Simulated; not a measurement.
# SiOF (doublet): PBE, BLYP, r2SCAN, B97M-V, PBE0, B3LYP, wB97M-V, B2PLYP over vertical spin and charge gaps, def2-QZVPP, part 2 of 3

Gaussian basis; def2-QZVPP, all electrons in the functionals, frozen cores in the correlation of double hybrids and RPA. Earlier steps stand in the parts before.

## 14. B97M-V, charge 0, doublet

in.yaml reads:

```yaml
crystal:
  periodic: [false, false, false]
  atoms:
    - {symbol: F, position_ang: [0.000000, -0.279589, 1.346482]}
    - {symbol: Si, position_ang: [0.000000, 0.382864, -0.095161]}
    - {symbol: O, position_ang: [0.000000, -0.340087, -1.431827]}
basis:
  gaussian: {orbitals: "def2-QZVPP.json"}
magnetization: {spin_polarized: true, initial_magnetization: 1}
hamiltonian: {xc: {name: B97M-V}}
```

Launch:

```console
> dft run in.yaml --threads 1 --pin off --events-out ev --progress --plain --max-ram 2393MiB
```

The program printed, shortened:

```text
Functional definition: B97M-V
  name "B97M-V"
  cite "Mardirossian & Head-Gordon, J. Chem. Phys. 142, 074111 (2015) doi:10.1063/1.4907719"
  cite "Becke, J. Chem. Phys. 107, 8554 (1997) doi:10.1063/1.475007"
  cite "Vydrov & Van Voorhis, J. Chem. Phys. 133, 244103 (2010) doi:10.1063/1.3521275"
  # Of w^i u^j: cxij and so on, Table III.
[...]
  gx(w, u) = cx00 + cx01*u + cx02*u^2 + (cx10 + cx11*u)*w
[...]
  gos(w, u) = cos00 + cos01*u + cos03*u^3 + cos10*w + cos32*w^3*u^2
[...]
      + integral(e_c_pw_mod_opposite_spin*gos(b97_w_opposite, b97_u_opposite)) + vv10(b, c)
718 factors; their error is unknown
[...]
mean field -12641.18951907 eV, -464.5551463198 hartree, gradient 4.0e-5 eV, S^2 0.754639; 0 other end points of the search recorded, 0 dependent functions left out
reference -12641.18956957 eV, -464.5551481757 hartree; 16, 15 occupied and 168, 169 virtual orbitals, 718 factors
Total energy: -12641.18956957 eV, -464.5551481757 hartree
```

It took 14 s on 1 thread of Arm Neoverse V2, shared host; peak memory 0.28 GiB.

From the report: ⟨S²⟩ of the determinant 0.755 (pure doublet: 0.75).

## 15. B97M-V, charge 0, quartet

Changes to in.yaml since step 14:

```diff
@@ -8,3 +8,3 @@
   gaussian: {orbitals: "def2-QZVPP.json"}
-magnetization: {spin_polarized: true, initial_magnetization: 1}
+magnetization: {spin_polarized: true, initial_magnetization: 3}
 hamiltonian: {xc: {name: B97M-V}}
```

The command is unchanged.

The program printed, shortened:

```text
Functional definition: B97M-V
  name "B97M-V"
  cite "Mardirossian & Head-Gordon, J. Chem. Phys. 142, 074111 (2015) doi:10.1063/1.4907719"
  cite "Becke, J. Chem. Phys. 107, 8554 (1997) doi:10.1063/1.475007"
  cite "Vydrov & Van Voorhis, J. Chem. Phys. 133, 244103 (2010) doi:10.1063/1.3521275"
  # Of w^i u^j: cxij and so on, Table III.
[...]
  gx(w, u) = cx00 + cx01*u + cx02*u^2 + (cx10 + cx11*u)*w
[...]
  gos(w, u) = cos00 + cos01*u + cos03*u^3 + cos10*w + cos32*w^3*u^2
[...]
      + integral(e_c_pw_mod_opposite_spin*gos(b97_w_opposite, b97_u_opposite)) + vv10(b, c)
718 factors; their error is unknown
[...]
mean field -12636.25349371 eV, -464.3737507336 hartree, gradient 3.6e-6 eV, S^2 3.755231; 2 other end points of the search recorded, 0 dependent functions left out
reference -12636.25355306 eV, -464.3737529145 hartree; 17, 14 occupied and 167, 170 virtual orbitals, 718 factors
Total energy: -12636.25355306 eV, -464.3737529145 hartree
```

It took 56 s on 1 thread of Arm Neoverse V2, shared host; peak memory 0.46 GiB.

From the report: ⟨S²⟩ of the determinant 3.755 (pure quartet: 3.75).

From charge 0, doublet: +4.936 eV.

## 16. B97M-V, charge 1, singlet

Changes to in.yaml since step 15:

```diff
@@ -8,3 +8,4 @@
   gaussian: {orbitals: "def2-QZVPP.json"}
-magnetization: {spin_polarized: true, initial_magnetization: 3}
+total_charge: 1
+magnetization: {spin_polarized: true, initial_magnetization: 0}
 hamiltonian: {xc: {name: B97M-V}}
```

Same command.

The program printed, shortened:

```text
Functional definition: B97M-V
  name "B97M-V"
  cite "Mardirossian & Head-Gordon, J. Chem. Phys. 142, 074111 (2015) doi:10.1063/1.4907719"
  cite "Becke, J. Chem. Phys. 107, 8554 (1997) doi:10.1063/1.475007"
  cite "Vydrov & Van Voorhis, J. Chem. Phys. 133, 244103 (2010) doi:10.1063/1.3521275"
  # Of w^i u^j: cxij and so on, Table III.
[...]
  gx(w, u) = cx00 + cx01*u + cx02*u^2 + (cx10 + cx11*u)*w
[...]
  gos(w, u) = cos00 + cos01*u + cos03*u^3 + cos10*w + cos32*w^3*u^2
[...]
      + integral(e_c_pw_mod_opposite_spin*gos(b97_w_opposite, b97_u_opposite)) + vv10(b, c)
718 factors; their error is unknown
[...]
mean field -12630.37614731 eV, -464.1577622371 hartree, gradient 2.5e-5 eV, S^2 0.196405; 4 other end points of the search recorded, 0 dependent functions left out
reference -12630.37618959 eV, -464.1577637911 hartree; 15, 15 occupied and 169, 169 virtual orbitals, 718 factors
Total energy: -12630.37618959 eV, -464.1577637911 hartree
```

It took 33 s on 1 thread of Arm Neoverse V2, shared host; peak memory 0.4 GiB.

From the report: ⟨S²⟩ of the determinant 0.196 (pure singlet: 0.00).

From charge 0, doublet: +10.813 eV.

## 17. B97M-V, charge 1, triplet

Changes to in.yaml since step 16:

```diff
@@ -9,3 +9,3 @@
 total_charge: 1
-magnetization: {spin_polarized: true, initial_magnetization: 0}
+magnetization: {spin_polarized: true, initial_magnetization: 2}
 hamiltonian: {xc: {name: B97M-V}}
```

Same command.

The program printed, shortened:

```text
Functional definition: B97M-V
  name "B97M-V"
  cite "Mardirossian & Head-Gordon, J. Chem. Phys. 142, 074111 (2015) doi:10.1063/1.4907719"
  cite "Becke, J. Chem. Phys. 107, 8554 (1997) doi:10.1063/1.475007"
  cite "Vydrov & Van Voorhis, J. Chem. Phys. 133, 244103 (2010) doi:10.1063/1.3521275"
  # Of w^i u^j: cxij and so on, Table III.
[...]
  gx(w, u) = cx00 + cx01*u + cx02*u^2 + (cx10 + cx11*u)*w
[...]
  gos(w, u) = cos00 + cos01*u + cos03*u^3 + cos10*w + cos32*w^3*u^2
[...]
      + integral(e_c_pw_mod_opposite_spin*gos(b97_w_opposite, b97_u_opposite)) + vv10(b, c)
718 factors; their error is unknown
[...]
mean field -12629.35084625 eV, -464.1200831183 hartree, gradient 3.5e-6 eV, S^2 2.004944; 1 other end points of the search recorded, 0 dependent functions left out
reference -12629.35089121 eV, -464.1200847705 hartree; 16, 14 occupied and 168, 170 virtual orbitals, 718 factors
Total energy: -12629.35089121 eV, -464.1200847705 hartree
```

Wall time 35 s (1 thread of Arm Neoverse V2, shared host); peak memory 0.43 GiB.

From the report: ⟨S²⟩ of the determinant 2.005 (pure triplet: 2.00).

From charge 0, doublet: +11.839 eV.

## 18. PBE0, charge 0, doublet

Changes to in.yaml since step 17:

```diff
@@ -8,4 +8,4 @@
   gaussian: {orbitals: "def2-QZVPP.json"}
-total_charge: 1
-magnetization: {spin_polarized: true, initial_magnetization: 2}
-hamiltonian: {xc: {name: B97M-V}}
+magnetization: {spin_polarized: true, initial_magnetization: 1}
+hamiltonian: {xc: {name: PBE0}}
+output: {orbitals: {seedname: orbitals}}
```

The command is unchanged.

The program printed, shortened:

```text
Functional definition: PBE0
  name "PBE0"
  cite "Adamo & Barone, J. Chem. Phys. 110, 6158 (1999) doi:10.1063/1.478522"
  cite "Perdew, Burke & Ernzerhof, Phys. Rev. Lett. 77, 3865 (1996) doi:10.1103/PhysRevLett.77.3865"
  parent pbe
[...]
738 factors; their error is unknown
[...]
mean field -12636.78066974 eV, -464.3931240955 hartree, gradient 7.3e-5 eV, S^2 0.755960; 0 other end points of the search recorded, 0 dependent functions left out
reference -12636.78069546 eV, -464.3931250406 hartree; 16, 15 occupied and 168, 169 virtual orbitals, 738 factors
Total energy: -12636.78069546 eV, -464.3931250406 hartree
```

Wall time 6 s (1 thread of Arm Neoverse V2, shared host); peak memory 0.32 GiB.

From the report: ⟨S²⟩ of the determinant 0.756 (pure doublet: 0.75).

## 19. PBE0, charge 0, quartet

Changes to in.yaml since step 18:

```diff
@@ -8,3 +8,3 @@
   gaussian: {orbitals: "def2-QZVPP.json"}
-magnetization: {spin_polarized: true, initial_magnetization: 1}
+magnetization: {spin_polarized: true, initial_magnetization: 3}
 hamiltonian: {xc: {name: PBE0}}
```

The command is unchanged.

The program printed, shortened:

```text
Functional definition: PBE0
  name "PBE0"
  cite "Adamo & Barone, J. Chem. Phys. 110, 6158 (1999) doi:10.1063/1.478522"
  cite "Perdew, Burke & Ernzerhof, Phys. Rev. Lett. 77, 3865 (1996) doi:10.1103/PhysRevLett.77.3865"
  parent pbe
[...]
738 factors; their error is unknown
[...]
mean field -12632.08444090 eV, -464.2205408689 hartree, gradient 7.7e-6 eV, S^2 3.754004; 2 other end points of the search recorded, 0 dependent functions left out
reference -12632.08447185 eV, -464.2205420061 hartree; 17, 14 occupied and 167, 170 virtual orbitals, 738 factors
Total energy: -12632.08447185 eV, -464.2205420061 hartree
```

It took 23 s on 1 thread of Arm Neoverse V2, shared host; peak memory 0.47 GiB.

From the report: ⟨S²⟩ of the determinant 3.754 (pure quartet: 3.75).

From charge 0, doublet: +4.696 eV.

## 20. PBE0, charge 1, singlet

Changes to in.yaml since step 19:

```diff
@@ -8,3 +8,4 @@
   gaussian: {orbitals: "def2-QZVPP.json"}
-magnetization: {spin_polarized: true, initial_magnetization: 3}
+total_charge: 1
+magnetization: {spin_polarized: true, initial_magnetization: 0}
 hamiltonian: {xc: {name: PBE0}}
```

Same command.

The program printed, shortened:

```text
Functional definition: PBE0
  name "PBE0"
  cite "Adamo & Barone, J. Chem. Phys. 110, 6158 (1999) doi:10.1063/1.478522"
  cite "Perdew, Burke & Ernzerhof, Phys. Rev. Lett. 77, 3865 (1996) doi:10.1103/PhysRevLett.77.3865"
  parent pbe
[...]
738 factors; their error is unknown
[...]
mean field -12625.78724605 eV, -463.9891232263 hartree, gradient 6.7e-6 eV, S^2 0.304709; 5 other end points of the search recorded, 0 dependent functions left out
reference -12625.78726818 eV, -463.9891240395 hartree; 15, 15 occupied and 169, 169 virtual orbitals, 738 factors
Total energy: -12625.78726818 eV, -463.9891240395 hartree
```

Run time: 25 s. Hardware: 1 thread of Arm Neoverse V2, shared host; peak memory 0.45 GiB.

From the report: ⟨S²⟩ of the determinant 0.305 (pure singlet: 0.00).

From charge 0, doublet: +10.993 eV.

## 21. PBE0, charge 1, triplet

Changes to in.yaml since step 20:

```diff
@@ -9,3 +9,3 @@
 total_charge: 1
-magnetization: {spin_polarized: true, initial_magnetization: 0}
+magnetization: {spin_polarized: true, initial_magnetization: 2}
 hamiltonian: {xc: {name: PBE0}}
```

Same command.

The program printed, shortened:

```text
Functional definition: PBE0
  name "PBE0"
  cite "Adamo & Barone, J. Chem. Phys. 110, 6158 (1999) doi:10.1063/1.478522"
  cite "Perdew, Burke & Ernzerhof, Phys. Rev. Lett. 77, 3865 (1996) doi:10.1103/PhysRevLett.77.3865"
  parent pbe
[...]
738 factors; their error is unknown
[...]
mean field -12624.90399421 eV, -463.9566643198 hartree, gradient 1.1e-5 eV, S^2 2.004294; 1 other end points of the search recorded, 0 dependent functions left out
reference -12624.90401776 eV, -463.9566651853 hartree; 16, 14 occupied and 168, 170 virtual orbitals, 738 factors
Total energy: -12624.90401776 eV, -463.9566651853 hartree
```

It took 13 s on 1 thread of Arm Neoverse V2, shared host; peak memory 0.45 GiB.

From the report: ⟨S²⟩ of the determinant 2.004 (pure triplet: 2.00).

From charge 0, doublet: +11.877 eV.

## 22. B3LYP, charge 0, doublet

Changes to in.yaml since step 21:

```diff
@@ -8,5 +8,3 @@
   gaussian: {orbitals: "def2-QZVPP.json"}
-total_charge: 1
-magnetization: {spin_polarized: true, initial_magnetization: 2}
-hamiltonian: {xc: {name: PBE0}}
-output: {orbitals: {seedname: orbitals}}
+magnetization: {spin_polarized: true, initial_magnetization: 1}
+hamiltonian: {xc: {name: B3LYP}}
```

Launched as before.

The program printed, shortened:

```text
Functional definition: B3LYP
  name "B3LYP"
  cite "Stephens, Devlin, Chabalowski & Frisch, J. Phys. Chem. 98, 11623 (1994) doi:10.1021/j100096a001"
  cite "Becke, Phys. Rev. A 38, 3098 (1988) doi:10.1103/PhysRevA.38.3098"
  cite "Lee, Yang & Parr, Phys. Rev. B 37, 785 (1988) doi:10.1103/PhysRevB.37.785"
  cite "Vosko, Wilk & Nusair, Can. J. Phys. 58, 1200 (1980) doi:10.1139/p80-159"
[...]
733 factors; their error is unknown
[...]
mean field -12645.51485665 eV, -464.7140995440 hartree, gradient 5.5e-5 eV, S^2 0.754548; 0 other end points of the search recorded, 0 dependent functions left out
reference -12645.51505307 eV, -464.7141067623 hartree; 16, 15 occupied and 168, 169 virtual orbitals, 733 factors
Total energy: -12645.51505307 eV, -464.7141067623 hartree
```

Run time: 6.5 s. Hardware: 1 thread of Arm Neoverse V2, shared host; peak memory 0.32 GiB.

From the report: ⟨S²⟩ of the determinant 0.755 (pure doublet: 0.75).

## 23. B3LYP, charge 0, quartet

Changes to in.yaml since step 22:

```diff
@@ -8,3 +8,3 @@
   gaussian: {orbitals: "def2-QZVPP.json"}
-magnetization: {spin_polarized: true, initial_magnetization: 1}
+magnetization: {spin_polarized: true, initial_magnetization: 3}
 hamiltonian: {xc: {name: B3LYP}}
```

Same command.

The program printed, shortened:

```text
Functional definition: B3LYP
  name "B3LYP"
  cite "Stephens, Devlin, Chabalowski & Frisch, J. Phys. Chem. 98, 11623 (1994) doi:10.1021/j100096a001"
  cite "Becke, Phys. Rev. A 38, 3098 (1988) doi:10.1103/PhysRevA.38.3098"
  cite "Lee, Yang & Parr, Phys. Rev. B 37, 785 (1988) doi:10.1103/PhysRevB.37.785"
  cite "Vosko, Wilk & Nusair, Can. J. Phys. 58, 1200 (1980) doi:10.1139/p80-159"
[...]
733 factors; their error is unknown
[...]
mean field -12640.55449466 eV, -464.5318096030 hartree, gradient 7.3e-6 eV, S^2 3.753862; 2 other end points of the search recorded, 0 dependent functions left out
reference -12640.55469730 eV, -464.5318170501 hartree; 17, 14 occupied and 167, 170 virtual orbitals, 733 factors
Total energy: -12640.55469730 eV, -464.5318170501 hartree
```

It took 24 s on 1 thread of Arm Neoverse V2, shared host; peak memory 0.47 GiB.

From the report: ⟨S²⟩ of the determinant 3.754 (pure quartet: 3.75).

From charge 0, doublet: +4.960 eV.

## 24. B3LYP, charge 1, singlet

Changes to in.yaml since step 23:

```diff
@@ -8,3 +8,4 @@
   gaussian: {orbitals: "def2-QZVPP.json"}
-magnetization: {spin_polarized: true, initial_magnetization: 3}
+total_charge: 1
+magnetization: {spin_polarized: true, initial_magnetization: 0}
 hamiltonian: {xc: {name: B3LYP}}
```

The command is unchanged.

The program printed, shortened:

```text
Functional definition: B3LYP
  name "B3LYP"
  cite "Stephens, Devlin, Chabalowski & Frisch, J. Phys. Chem. 98, 11623 (1994) doi:10.1021/j100096a001"
  cite "Becke, Phys. Rev. A 38, 3098 (1988) doi:10.1103/PhysRevA.38.3098"
  cite "Lee, Yang & Parr, Phys. Rev. B 37, 785 (1988) doi:10.1103/PhysRevB.37.785"
  cite "Vosko, Wilk & Nusair, Can. J. Phys. 58, 1200 (1980) doi:10.1139/p80-159"
[...]
733 factors; their error is unknown
[...]
mean field -12634.50506566 eV, -464.3094971878 hartree, gradient 2.6e-5 eV, S^2 0.183942; 4 other end points of the search recorded, 0 dependent functions left out
reference -12634.50524649 eV, -464.3095038334 hartree; 15, 15 occupied and 169, 169 virtual orbitals, 733 factors
Total energy: -12634.50524649 eV, -464.3095038334 hartree
```

It took 21 s on 1 thread of Arm Neoverse V2, shared host; peak memory 0.44 GiB.

From the report: ⟨S²⟩ of the determinant 0.184 (pure singlet: 0.00).

From charge 0, doublet: +11.010 eV.

## 25. B3LYP, charge 1, triplet

Changes to in.yaml since step 24:

```diff
@@ -9,3 +9,3 @@
 total_charge: 1
-magnetization: {spin_polarized: true, initial_magnetization: 0}
+magnetization: {spin_polarized: true, initial_magnetization: 2}
 hamiltonian: {xc: {name: B3LYP}}
```

Same command.

The program printed, shortened:

```text
Functional definition: B3LYP
  name "B3LYP"
  cite "Stephens, Devlin, Chabalowski & Frisch, J. Phys. Chem. 98, 11623 (1994) doi:10.1021/j100096a001"
  cite "Becke, Phys. Rev. A 38, 3098 (1988) doi:10.1103/PhysRevA.38.3098"
  cite "Lee, Yang & Parr, Phys. Rev. B 37, 785 (1988) doi:10.1103/PhysRevB.37.785"
  cite "Vosko, Wilk & Nusair, Can. J. Phys. 58, 1200 (1980) doi:10.1139/p80-159"
[...]
733 factors; their error is unknown
[...]
mean field -12633.48540901 eV, -464.2720254971 hartree, gradient 1.1e-5 eV, S^2 2.003944; 1 other end points of the search recorded, 0 dependent functions left out
reference -12633.48559085 eV, -464.2720321798 hartree; 16, 14 occupied and 168, 170 virtual orbitals, 733 factors
Total energy: -12633.48559085 eV, -464.2720321798 hartree
```

Wall time 13 s (1 thread of Arm Neoverse V2, shared host); peak memory 0.45 GiB.

From the report: ⟨S²⟩ of the determinant 2.004 (pure triplet: 2.00).

From charge 0, doublet: +12.029 eV.

(Continued in part 3 of 3.)
